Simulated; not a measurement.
We consider chalcopyrite AgGaS2, described by RPBE (plane waves, PAW).

Numerical settings: plane-wave cutoff 520 eV, 8×8×8 k mesh, Fermi–Dirac smearing 0.01 eV, no spin polarisation, scalar-relativistic PAW data made under PBE.

Cell (relaxed at this level):

```yaml
crystal:
  lattice:
    - [-2.93573, 2.93573, 5.35942]
    - [2.93573, -2.93573, 5.35942]
    - [2.93573, 2.93573, -5.35942]
  atoms:
    - { symbol: Ga, position: [0.50000, 0.50000, 0.00000] }
    - { symbol: Ga, position: [0.25000, 0.75000, 0.50000] }
    - { symbol: Ag, position: [0.00000, 0.00000, 0.00000] }
    - { symbol: Ag, position: [0.75000, 0.25000, 0.50000] }
    - { symbol: S, position: [0.87500, 0.83514, 0.46014] }
    - { symbol: S, position: [0.16486, 0.62500, 0.03986] }
    - { symbol: S, position: [0.37500, 0.41486, 0.53986] }
    - { symbol: S, position: [0.58514, 0.12500, 0.96014] }
```

### Question
Give the computed bulk modulus B0, band gap and pressure derivative B′ of the bulk modulus.

### Answer

bulk modulus B0: 51.2 GPa
band gap: 0.97 eV
pressure derivative B′ of the bulk modulus: 5.0

Measured, for comparison: band gap 2.73 eV (temperature not stated, no zero-point or thermal correction, direct or pseudo-direct at Γ; as tabulated in Ghosh et al. (2024), arXiv:2401.16805); bulk modulus 67 GPa (temperature not stated, no zero-point or thermal correction, our sources range from 60.0 to 72.2; as tabulated in Toher et al. (2017), arXiv:1611.05714). Computed (rounded) less measured: bulk modulus not scored (sources differ).

Note: the bulk modulus comes from volumes at which shape and atoms were relaxed.

Spin–orbit coupling is not included.

The computed numbers hold no vibrational or temperature effects.

Cost on a shared machine: very roughly 29 core-minutes.
